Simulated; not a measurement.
Results of r²SCAN (plane waves, PAW) for rock-salt BaO.

Numerical settings: plane-wave cutoff 560 eV, 10×10×10 k mesh, Fermi–Dirac smearing 0.01 eV, scalar-relativistic PAW data made under PBE.

Pressure at four volumes; x = ln(V/21.299 Å³). One pressure is withheld.

```
V (Å³/atom)        x  P (GPa)
-----------  -------  -------
20.022       -0.0618        ?
20.447       -0.0408     3.39
21.299        0.0000     0.00
22.577        0.0583    -3.87
```

Q: Pass a parabola P(x) through the three rows shown, estimate the bulk modulus and its pressure derivative near zero pressure, and predict the withheld pressure.

A: Slopes between the rows: (0.00 − (3.39))/(0.0000 − (-0.0408)) = -83.09 and (-3.87 − (0.00))/(0.0583 − (0.0000)) = -66.38 GPa. Their difference over the span 0.0991 is c = 16.71/0.0991 = 168.6 GPa, so P(x) = 3.39 + (-83.09)(x − (-0.0408)) + 168.6 (x − (-0.0408))(x − (0.0000)). At the middle row B = −dP/dx = −[-83.09 + 168.6 × 0.0408] = 76.2 GPa, and B′ = dB/dP = 2c/B = 4.4. At x = -0.0618 the parabola gives 5.35 GPa; the run gives 5.40 GPa. The Birch–Murnaghan fit to the energies at all volumes has B0 = 75.8 GPa and B′ = 4.5.

Measured, for comparison: bulk modulus 74.1 GPa (300 K, not corrected to a static lattice; as tabulated in Santana et al. (2016), arXiv:1608.06321). Computed (rounded) less measured: bulk modulus +2 %. A static lattice is as a rule a little smaller and stiffer than an uncorrected measurement, which can account for part of this.

Spin–orbit coupling is not included.
